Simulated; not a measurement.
bcc Na was calculated with LDA (plane waves, PAW).

Numerical settings: plane-wave cutoff 520 eV, 22×22×22 k mesh, Fermi–Dirac smearing of a width set by the program, scalar-relativistic PAW data made under PBE.

Cell (relaxed at this level):

```
Na
1.0
   -2.02709     2.02709     2.02709
    2.02709    -2.02709     2.02709
    2.02709     2.02709    -2.02709
Na
1
Direct
  0.00000   0.00000   0.00000
```

Q: Give the computed polycrystal shear modulus (Hill average), elastic constant C44, elastic constant C11, Poisson ratio and elastic constant C12.

A: 
* **polycrystal shear modulus (Hill average)**: 3.34 GPa
* **elastic constant C44**: 7.24 GPa
* **elastic constant C11**: 10.4 GPa
* **Poisson ratio**: 0.337
* **elastic constant C12**: 8.49 GPa

Measured, for comparison: elastic constant C44 5.53 GPa, elastic constant C11 8.2 GPa, elastic constant C12 6.7 GPa (temperature not stated, not corrected to a static lattice; as tabulated in arXiv:1601.06701). Computed (rounded) less measured: elastic constant C44 +31 %, elastic constant C11 +27 %, elastic constant C12 +27 %.

Elastic constants are with the ions relaxed.

Computed values are for the static lattice.

Cost on a shared machine: around 110 core-seconds (rough).
